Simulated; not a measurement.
**AlH₄ (doublet): from Hartree-Fock to the top rungs at scale of all distances = 1.983, 6-31G**

Aim: climb from Hartree-Fock through coupled cluster and multireference methods for AlH₄ (doublet) at one geometry and basis, and see what each rung misses.

Computed with an electronic-structure code, Gaussian basis. Level: 6-31G, core rule «outside noble gas», up to 5 orbitals frozen.

The runs, in order: UHF; CCSD(T) on ROHF; CCSD(T) on UHF; BCCD(T) on ROHF; CISD; CCSDT(Q) on ROHF; CCSDT(Q) on UHF; CISDTQ; CCSDTQ on ROHF; CCSDTQ on UHF; CASSCF and MRCISD+Q, 3 electrons in 3 orbitals; CASSCF and NEVPT2, 3 electrons in 3 orbitals; CASSCF and MRCISD+Q, 7 electrons in 8 orbitals; CASSCF and NEVPT2, 7 electrons in 8 orbitals; Full CI.

20 further runs of the same task are left out: 5 for a known fault of the program, 10 that didn't finish, 5 set aside as unsound or not needed.

### 1 The system

The geometry derives from a PBE0/def2-TZVP stationary point (not a proven minimum). All distances are scaled together.

5 atoms, charge 0, spin multiplicity 2.

Atoms are counted from 1 here; the program's logs count them from 0.

No contacts short enough for the rule that draws bonds.

In the tables R marks a restricted open-shell determinant and U an unrestricted one; 'pair' is the active space of 3 electrons in 3 orbitals; 'valence' is the active space of 7 electrons in 8 orbitals; energies count from the table's Hartree-Fock row.

### 2 UHF

in.yaml reads:

```yaml
crystal:
  periodic: [false, false, false]
  atoms:
    - {symbol: Al, position_ang: [-0.118716, 0.000291, -0.263279]}
    - {symbol: H, position_ang: [0.889816, 0.003573, 3.937785]}
    - {symbol: H, position_ang: [-0.628741, -0.017661, 3.879519]}
    - {symbol: H, position_ang: [1.454137, 2.743103, -0.374385]}
    - {symbol: H, position_ang: [1.462685, -2.736797, -0.395193]}
basis:
  gaussian: {orbitals: 6-31G}
magnetization: {spin_polarized: true, initial_magnetization: 1}
hamiltonian: {xc: hf}
output: {orbitals: {seedname: orbitals}}
```

On the command line:

```
$ dft run in.yaml --threads 1 --pin off --events-out ev --progress --plain --max-ram 2393MiB
```

The log of the run:

```text
Functional definition: HF
  name "HF"
  cite "Fock, Z. Phys. 61, 126 (1930) doi:10.1007/BF01340294"
  parent pbe
  exchange = exact_x
  correlation = 0
268 factors; integrals over basis functions are off by at most 4.9e-4 eV
mean field evaluation 1: about -6632.9967 eV, gradient 6.2e0 eV
mean field evaluation 2: about -6632.9965 eV, gradient 6.2e0 eV
mean field evaluation 4: about -6634.9427 eV, gradient 3.1e0 eV
mean field evaluation 8: about -6635.5987 eV, gradient 1.2e-1 eV
mean field evaluation 16: about -6635.5992 eV, gradient 4.3e-4 eV
mean field evaluation 32: about -6636.2249 eV, gradient 1.4e-4 eV
mean field evaluation 64: about -6636.2249 eV, gradient 9.0e-3 eV
mean field evaluation 96: about -6636.0358 eV, gradient 2.5e-1 eV
mean field evaluation 128: about -6623.5740 eV, gradient 7.5e0 eV
mean field evaluation 160: about -6633.2416 eV, gradient 3.2e0 eV
mean field evaluation 192: about -6636.1148 eV, gradient 2.4e-1 eV
mean field evaluation 224: about -6636.0004 eV, gradient 4.2e-1 eV
mean field evaluation 256: about -6634.9691 eV, gradient 3.6e0 eV
mean field evaluation 288: about -6635.5898 eV, gradient 6.8e-1 eV
mean field evaluation 320: about -6635.5992 eV, gradient 1.4e-5 eV
mean field -6636.22491938 eV, -243.8767675925 hartree, gradient 5.3e-6 eV, S^2 2.143664; 7 other end points of the search recorded, 0 dependent functions left out
reference -6636.22491938 eV, -243.8767675925 hartree; 9, 8 occupied and 12, 13 virtual orbitals, 268 factors
Total energy: -6636.22491938 eV, -243.8767675925 hartree
```

It took 0.33 s on 1 thread of Arm Neoverse V2, shared host.

From the report: ⟨S²⟩ of the determinant 2.144 (pure doublet: 0.75). The determinant is far from a pure spin state, so its energy mixes those of several spin states (harmless only where they are near-degenerate, as at dissociation).

### 3 CCSD(T) on ROHF

Edit in.yaml of step 2 so:

```diff
@@ -10,4 +10,3 @@
   gaussian: {orbitals: 6-31G}
-magnetization: {spin_polarized: true, initial_magnetization: 1}
-hamiltonian: {xc: hf}
-output: {orbitals: {seedname: orbitals}}
+magnetization: {spin_polarized: false, initial_magnetization: 1}
+correlation: {method: ccsd_t, electrons: outside_noble_gas}
```

Same command.

The log of the run (excerpt; [...] marks lines left out):

```text
Functional definition: HF
  name "HF"
  cite "Fock, Z. Phys. 61, 126 (1930) doi:10.1007/BF01340294"
  parent pbe
[...]
268 factors; integrals over basis functions are off by at most 4.9e-4 eV
[...]
mean field -6634.61363545 eV, -243.8175540002 hartree, gradient 3.0e-6 eV, S^2 0.750000; 6 other end points of the search recorded, 0 dependent functions left out
[...]
determinant -6634.61363545 eV, -243.8175540002 hartree, with singles and doubles -6638.34961390 eV, -243.9548486759 hartree
determinant -6634.61315478 eV, -243.8175363360 hartree, with singles and doubles -6638.34949361 eV, -243.9548442553 hartree
determinant -6633.54029027 eV, -243.7781092923 hartree, with singles and doubles -6638.35412784 eV, -243.9550145601 hartree
determinant -6632.95042754 eV, -243.7564322367 hartree, with singles and doubles -6637.22648870 eV, -243.9135745861 hartree
determinant -6634.61363545 eV, -243.8175540002 hartree, with singles and doubles -6638.35823423 eV, -243.9551654673 hartree
determinant -6634.61315478 eV, -243.8175363360 hartree, with singles and doubles -6638.35805419 eV, -243.9551588508 hartree
determinant -6633.54029027 eV, -243.7781092923 hartree, with singles and doubles -6638.32838536 eV, -243.9540685412 hartree
[...]
unrestricted determinant -6636.22491938 eV, -243.8767675925 hartree, S^2 2.1437
5 core orbitals not correlated: weight in the atoms' cores, before any rotation towards them, 1.000 or more for the frozen orbitals, at most 0.000 for the correlated occupied ones
reference -6633.54029027 eV, -243.7781092923 hartree; 4, 3 occupied and 12, 13 virtual orbitals, 268 factors
second order -2.39912401 eV of doubles, -0.44545628 eV of singles
cycle   1  -4.78809588 eV  change   -8.0e-7 eV  update   3.5e-6
cycle   2  -4.78809551 eV  change    3.7e-7 eV  update   3.4e-6
perturbative correction -0.10445789 eV, -0.0038387565 hartree
WARN: these amplitudes may be one of several solutions (largest doubles amplitude 0.27, level shift 5.40 eV)
Total energy: -6638.43284367 eV, -243.9579073135 hartree
```

Wall time 1.1 s (1 thread of Arm Neoverse V2, shared host).

From the report: correlation -4.8926 eV; T1 0.100; largest double amplitude 0.27. The report flags that the cluster equations may have other roots.

### 4 CCSD(T) on UHF

Edit in.yaml of step 3 so:

```diff
@@ -10,3 +10,3 @@
   gaussian: {orbitals: 6-31G}
-magnetization: {spin_polarized: false, initial_magnetization: 1}
+magnetization: {spin_polarized: true, initial_magnetization: 1}
 correlation: {method: ccsd_t, electrons: outside_noble_gas}
```

The command is unchanged.

The log of the run (excerpt; [...] marks lines left out):

```text
Functional definition: HF
  name "HF"
  cite "Fock, Z. Phys. 61, 126 (1930) doi:10.1007/BF01340294"
  parent pbe
[...]
268 factors; integrals over basis functions are off by at most 4.9e-4 eV
[...]
mean field -6636.22491938 eV, -243.8767675925 hartree, gradient 2.4e-6 eV, S^2 2.143663; 35 other end points of the search recorded, 0 dependent functions left out
determinant -6636.22491938 eV, -243.8767675925 hartree, with singles and doubles -6638.22499314 eV, -243.9502689475 hartree
determinant -6636.22407219 eV, -243.8767364589 hartree, with singles and doubles -6638.22489598 eV, -243.9502653770 hartree
determinant -6636.13780144 eV, -243.8735660670 hartree, with singles and doubles -6638.02848849 eV, -243.9430475349 hartree
determinant -6636.13769646 eV, -243.8735622092 hartree, with singles and doubles -6638.02816204 eV, -243.9430355378 hartree
[...]
determinant -6635.59920165 eV, -243.8537728900 hartree, with singles and doubles -6638.29529175 eV, -243.9528523738 hartree
determinant -6635.24552620 eV, -243.8407755569 hartree, with singles and doubles -6638.15492401 eV, -243.9476939545 hartree
determinant -6635.24524134 eV, -243.8407650885 hartree, with singles and doubles -6638.15461612 eV, -243.9476826395 hartree
5 core orbitals not correlated: weight in the atoms' cores, before any rotation towards them, 1.000 or more for the frozen orbitals, at most 0.000 for the correlated occupied ones
reference -6636.22491938 eV, -243.8767675925 hartree; 4, 3 occupied and 12, 13 virtual orbitals, 268 factors
second order -0.68780838 eV of doubles, -0.00000000 eV of singles
cycle   1  -2.20001094 eV  change   -1.9e-6 eV  update   5.4e-6
[...]
cycle   4  -2.20002821 eV  change   -6.4e-6 eV  update   2.2e-6
perturbative correction -0.03421429 eV, -0.0012573519 hartree
Total energy: -6638.45916188 eV, -243.9588744900 hartree
```

Wall time 2 s (1 thread of Arm Neoverse V2, shared host).

From the report: ⟨S²⟩ of the determinant 2.144 (pure doublet: 0.75); correlation -2.2342 eV; T1 0.144; largest double amplitude 0.37. The determinant is far from a pure spin state, so its energy mixes those of several spin states (harmless only where they are near-degenerate, as at dissociation).

### 5 BCCD(T) on ROHF

Edit in.yaml of step 4 so:

```diff
@@ -10,3 +10,3 @@
   gaussian: {orbitals: 6-31G}
-magnetization: {spin_polarized: true, initial_magnetization: 1}
-correlation: {method: ccsd_t, electrons: outside_noble_gas}
+magnetization: {spin_polarized: false, initial_magnetization: 1}
+correlation: {method: bccd_t, electrons: outside_noble_gas}
```

The command is unchanged.

The log of the run (excerpt; [...] marks lines left out):

```text
Functional definition: HF
  name "HF"
  cite "Fock, Z. Phys. 61, 126 (1930) doi:10.1007/BF01340294"
  parent pbe
[...]
268 factors; integrals over basis functions are off by at most 4.9e-4 eV
[...]
mean field -6634.61363545 eV, -243.8175540002 hartree, gradient 3.0e-6 eV, S^2 0.750000; 6 other end points of the search recorded, 0 dependent functions left out
[...]
determinant -6634.61363545 eV, -243.8175540002 hartree, with singles and doubles -6638.34961390 eV, -243.9548486759 hartree
determinant -6634.61315478 eV, -243.8175363360 hartree, with singles and doubles -6638.34949361 eV, -243.9548442553 hartree
determinant -6633.54029027 eV, -243.7781092923 hartree, with singles and doubles -6638.35412784 eV, -243.9550145601 hartree
determinant -6632.95042754 eV, -243.7564322367 hartree, with singles and doubles -6637.22648870 eV, -243.9135745861 hartree
determinant -6634.61363545 eV, -243.8175540002 hartree, with singles and doubles -6638.35823423 eV, -243.9551654673 hartree
determinant -6634.61315478 eV, -243.8175363360 hartree, with singles and doubles -6638.35805419 eV, -243.9551588508 hartree
determinant -6633.54029027 eV, -243.7781092923 hartree, with singles and doubles -6638.32838536 eV, -243.9540685412 hartree
[...]
unrestricted determinant -6636.22491938 eV, -243.8767675925 hartree, S^2 2.1437
5 core orbitals not correlated: weight in the atoms' cores, before any rotation towards them, 1.000 or more for the frozen orbitals, at most 0.000 for the correlated occupied ones
reference -6633.54029027 eV, -243.7781092923 hartree; 4, 3 occupied and 12, 13 virtual orbitals, 268 factors
second order -2.39912401 eV of doubles, -0.44545628 eV of singles
cycle   1  -4.85278546 eV  change   -6.5e-2 eV  update   4.6e-2
[...]
cycle  31  -4.82944487 eV  change   -3.3e-6 eV  update   2.3e-6
perturbative correction -0.05072810 eV, -0.0018642233 hartree
WARN: these amplitudes may be one of several solutions (largest doubles amplitude 0.23, level shift 5.40 eV)
Total energy: -6638.42046324 eV, -243.9574523411 hartree
```

Run time: 1.2 s. Hardware: 1 thread of Arm Neoverse V2, shared host.

From the report: correlation -4.8802 eV; largest double amplitude 0.23. The report flags that the cluster equations may have other roots.

### 6 CISD

Edit in.yaml of step 5 so:

```diff
@@ -11,2 +11,2 @@
 magnetization: {spin_polarized: false, initial_magnetization: 1}
-correlation: {method: bccd_t, electrons: outside_noble_gas}
+correlation: {active_space: {ras: {orbitals: [3, 1, 12], electrons: 7, max_holes: 2, max_particles: 2}, fixed_orbitals: true}}
```

Same command.

The log of the run:

```text
Functional definition: HF
  name "HF"
  cite "Fock, Z. Phys. 61, 126 (1930) doi:10.1007/BF01340294"
  parent pbe
  exchange = exact_x
  correlation = 0
268 factors; integrals over basis functions are off by at most 4.9e-4 eV
mean field evaluation 1: about -6632.9000 eV, gradient 6.6e0 eV
mean field evaluation 2: about -6632.8997 eV, gradient 6.6e0 eV
mean field evaluation 4: about -6633.5361 eV, gradient 4.5e-1 eV
mean field evaluation 8: about -6633.5403 eV, gradient 3.9e-2 eV
mean field evaluation 16: about -6634.6119 eV, gradient 2.6e-1 eV
mean field evaluation 32: about -6634.6132 eV, gradient 8.1e-4 eV
mean field -6634.61363545 eV, -243.8175540002 hartree, gradient 3.0e-6 eV, S^2 0.750000; 3 other end points of the search recorded, 0 dependent functions left out
reference -6634.61363545 eV, -243.8175540002 hartree; 9, 8 occupied and 12, 13 virtual orbitals, 268 factors
state -6637.82574593 eV, -243.9355968831 hartree
Total energy: -6637.82574593 eV, -243.9355968831 hartree
```

It took 0.27 s on 1 thread of Arm Neoverse V2, shared host.

From the report: 3,616 determinants.

### 7 CCSDT(Q) on ROHF

Edit in.yaml of step 6 so:

```diff
@@ -11,2 +11,2 @@
 magnetization: {spin_polarized: false, initial_magnetization: 1}
-correlation: {active_space: {ras: {orbitals: [3, 1, 12], electrons: 7, max_holes: 2, max_particles: 2}, fixed_orbitals: true}}
+correlation: {method: ccsdt_q, electrons: outside_noble_gas}
```

Same command.

The log of the run (excerpt; [...] marks lines left out):

```text
Functional definition: HF
  name "HF"
  cite "Fock, Z. Phys. 61, 126 (1930) doi:10.1007/BF01340294"
  parent pbe
[...]
432 factors; integrals over basis functions are off by at most 8.5e-8 eV
[...]
mean field -6634.61361377 eV, -243.8175532034 hartree, gradient 1.0e-6 eV, S^2 0.750000; 6 other end points of the search recorded, 0 dependent functions left out
[...]
determinant -6634.61361377 eV, -243.8175532034 hartree, with singles and doubles -6638.34958498 eV, -243.9548476131 hartree
determinant -6634.61313329 eV, -243.8175355461 hartree, with singles and doubles -6638.34946447 eV, -243.9548431844 hartree
determinant -6633.54028824 eV, -243.7781092178 hartree, with singles and doubles -6638.35409345 eV, -243.9550132962 hartree
determinant -6632.95044846 eV, -243.7564330054 hartree, with singles and doubles -6637.22648235 eV, -243.9135743528 hartree
determinant -6634.61361377 eV, -243.8175532034 hartree, with singles and doubles -6638.35820621 eV, -243.9551644376 hartree
determinant -6634.61313329 eV, -243.8175355461 hartree, with singles and doubles -6638.35802748 eV, -243.9551578693 hartree
determinant -6633.54028824 eV, -243.7781092178 hartree, with singles and doubles -6638.32834532 eV, -243.9540670698 hartree
[...]
unrestricted determinant -6636.22498432 eV, -243.8767699791 hartree, S^2 2.1437
5 core orbitals not correlated: weight in the atoms' cores, before any rotation towards them, 1.000 or more for the frozen orbitals, at most 0.000 for the correlated occupied ones
reference -6633.54028824 eV, -243.7781092178 hartree; 4, 3 occupied and 12, 13 virtual orbitals, 432 factors
second order -2.39917718 eV of doubles, -0.44546153 eV of singles
cycle   1  -4.78805747 eV  change   -4.0e-7 eV  update   4.6e-2
[...]
cycle  39  -4.94048596 eV  change   -3.3e-7 eV  update   3.0e-7
perturbative correction -0.00585913 eV, -0.0002153189 hartree
WARN: these amplitudes may be one of several solutions (largest doubles amplitude 0.28, level shift 5.40 eV)
Total energy: -6638.48663333 eV, -243.9598840470 hartree
```

Run time: 2.7 s. Hardware: 1 thread of Arm Neoverse V2, shared host.

From the report: correlation -4.9463 eV; T1 0.098; largest double amplitude 0.28. The report flags that the cluster equations may have other roots.

### 8 CCSDT(Q) on UHF

Edit in.yaml of step 7 so:

```diff
@@ -10,3 +10,3 @@
   gaussian: {orbitals: 6-31G}
-magnetization: {spin_polarized: false, initial_magnetization: 1}
+magnetization: {spin_polarized: true, initial_magnetization: 1}
 correlation: {method: ccsdt_q, electrons: outside_noble_gas}
```

Launched as before.

The log of the run (excerpt; [...] marks lines left out):

```text
Functional definition: HF
  name "HF"
  cite "Fock, Z. Phys. 61, 126 (1930) doi:10.1007/BF01340294"
  parent pbe
[...]
432 factors; integrals over basis functions are off by at most 8.5e-8 eV
[...]
mean field -6636.22498432 eV, -243.8767699791 hartree, gradient 8.2e-6 eV, S^2 2.143669; 35 other end points of the search recorded, 0 dependent functions left out
determinant -6636.22498432 eV, -243.8767699791 hartree, with singles and doubles -6638.22493955 eV, -243.9502669779 hartree
determinant -6636.22413221 eV, -243.8767386644 hartree, with singles and doubles -6638.22484752 eV, -243.9502635960 hartree
determinant -6636.13791948 eV, -243.8735704050 hartree, with singles and doubles -6638.02851155 eV, -243.9430483822 hartree
determinant -6636.13781488 eV, -243.8735665610 hartree, with singles and doubles -6638.02818199 eV, -243.9430362710 hartree
[...]
determinant -6635.59924685 eV, -243.8537745509 hartree, with singles and doubles -6638.29522897 eV, -243.9528500665 hartree
determinant -6635.24552071 eV, -243.8407753550 hartree, with singles and doubles -6638.15485898 eV, -243.9476915645 hartree
determinant -6635.24523596 eV, -243.8407648908 hartree, with singles and doubles -6638.15454803 eV, -243.9476801374 hartree
5 core orbitals not correlated: weight in the atoms' cores, before any rotation towards them, 1.000 or more for the frozen orbitals, at most 0.000 for the correlated occupied ones
reference -6636.22498432 eV, -243.8767699791 hartree; 4, 3 occupied and 12, 13 virtual orbitals, 432 factors
second order -0.68781376 eV of doubles, -0.00000000 eV of singles
cycle   1  -0.98060506 eV  change   -2.9e-1 eV  update   7.9e-2
[...]
cycle  39  -2.26007243 eV  change   -3.0e-7 eV  update   2.5e-7
perturbative correction -0.00115162 eV, -0.0000423212 hartree
Total energy: -6638.48620837 eV, -243.9598684302 hartree
```

Wall time 3.5 s (1 thread of Arm Neoverse V2, shared host).

From the report: ⟨S²⟩ of the determinant 2.144 (pure doublet: 0.75); correlation -2.2612 eV; T1 0.150; largest double amplitude 0.37. The determinant is far from a pure spin state, so its energy mixes those of several spin states (harmless only where they are near-degenerate, as at dissociation).

### 9 CISDTQ

Edit in.yaml of step 8 so:

```diff
@@ -10,3 +10,3 @@
   gaussian: {orbitals: 6-31G}
-magnetization: {spin_polarized: true, initial_magnetization: 1}
-correlation: {method: ccsdt_q, electrons: outside_noble_gas}
+magnetization: {spin_polarized: false, initial_magnetization: 1}
+correlation: {active_space: {ras: {orbitals: [3, 1, 12], electrons: 7, max_holes: 4, max_particles: 4}, fixed_orbitals: true}}
```

Launched as before.

The log of the run:

```text
Functional definition: HF
  name "HF"
  cite "Fock, Z. Phys. 61, 126 (1930) doi:10.1007/BF01340294"
  parent pbe
  exchange = exact_x
  correlation = 0
268 factors; integrals over basis functions are off by at most 4.9e-4 eV
mean field evaluation 1: about -6632.9000 eV, gradient 6.6e0 eV
mean field evaluation 2: about -6632.8997 eV, gradient 6.6e0 eV
mean field evaluation 4: about -6633.5361 eV, gradient 4.5e-1 eV
mean field evaluation 8: about -6633.5403 eV, gradient 3.9e-2 eV
mean field evaluation 16: about -6634.6119 eV, gradient 2.6e-1 eV
mean field evaluation 32: about -6634.6132 eV, gradient 8.1e-4 eV
mean field -6634.61363545 eV, -243.8175540002 hartree, gradient 3.0e-6 eV, S^2 0.750000; 3 other end points of the search recorded, 0 dependent functions left out
reference -6634.61363545 eV, -243.8175540002 hartree; 9, 8 occupied and 12, 13 virtual orbitals, 268 factors
state -6638.42542229 eV, -243.9576345828 hartree
Total energy: -6638.42542229 eV, -243.9576345828 hartree
```

It took 3.2 s on 1 thread of Arm Neoverse V2, shared host.

From the report: 209,952 determinants.

### 10 CCSDTQ on ROHF

Edit in.yaml of step 9 so:

```diff
@@ -11,2 +11,2 @@
 magnetization: {spin_polarized: false, initial_magnetization: 1}
-correlation: {active_space: {ras: {orbitals: [3, 1, 12], electrons: 7, max_holes: 4, max_particles: 4}, fixed_orbitals: true}}
+correlation: {method: ccsdtq, electrons: outside_noble_gas}
```

The command is unchanged.

The log of the run (excerpt; [...] marks lines left out):

```text
Functional definition: HF
  name "HF"
  cite "Fock, Z. Phys. 61, 126 (1930) doi:10.1007/BF01340294"
  parent pbe
[...]
432 factors; integrals over basis functions are off by at most 8.5e-8 eV
[...]
mean field -6634.61361377 eV, -243.8175532034 hartree, gradient 1.0e-6 eV, S^2 0.750000; 6 other end points of the search recorded, 0 dependent functions left out
[...]
determinant -6634.61361377 eV, -243.8175532034 hartree, with singles and doubles -6638.34958498 eV, -243.9548476131 hartree
determinant -6634.61313329 eV, -243.8175355461 hartree, with singles and doubles -6638.34946447 eV, -243.9548431844 hartree
determinant -6633.54028824 eV, -243.7781092178 hartree, with singles and doubles -6638.35409345 eV, -243.9550132962 hartree
determinant -6632.95044846 eV, -243.7564330054 hartree, with singles and doubles -6637.22648235 eV, -243.9135743528 hartree
determinant -6634.61361377 eV, -243.8175532034 hartree, with singles and doubles -6638.35820621 eV, -243.9551644376 hartree
determinant -6634.61313329 eV, -243.8175355461 hartree, with singles and doubles -6638.35802748 eV, -243.9551578693 hartree
determinant -6633.54028824 eV, -243.7781092178 hartree, with singles and doubles -6638.32834532 eV, -243.9540670698 hartree
[...]
unrestricted determinant -6636.22498432 eV, -243.8767699791 hartree, S^2 2.1437
5 core orbitals not correlated: weight in the atoms' cores, before any rotation towards them, 1.000 or more for the frozen orbitals, at most 0.000 for the correlated occupied ones
reference -6633.54028824 eV, -243.7781092178 hartree; 4, 3 occupied and 12, 13 virtual orbitals, 432 factors
second order -2.39917718 eV of doubles, -0.44546153 eV of singles
cycle   1  -4.78805686 eV  change    2.1e-7 eV  update   4.6e-2
[...]
cycle  55  -4.94663005 eV  change   -1.6e-9 eV  update   1.4e-7
WARN: these amplitudes may be one of several solutions (largest doubles amplitude 0.28, level shift 5.40 eV)
Total energy: -6638.48691830 eV, -243.9598945194 hartree
```

Run time: 30 s. Hardware: 1 thread of Arm Neoverse V2, shared host.

From the report: correlation -4.9466 eV; T1 0.098; largest double amplitude 0.28. The report flags that the cluster equations may have other roots.

[end of part 1 of 2]
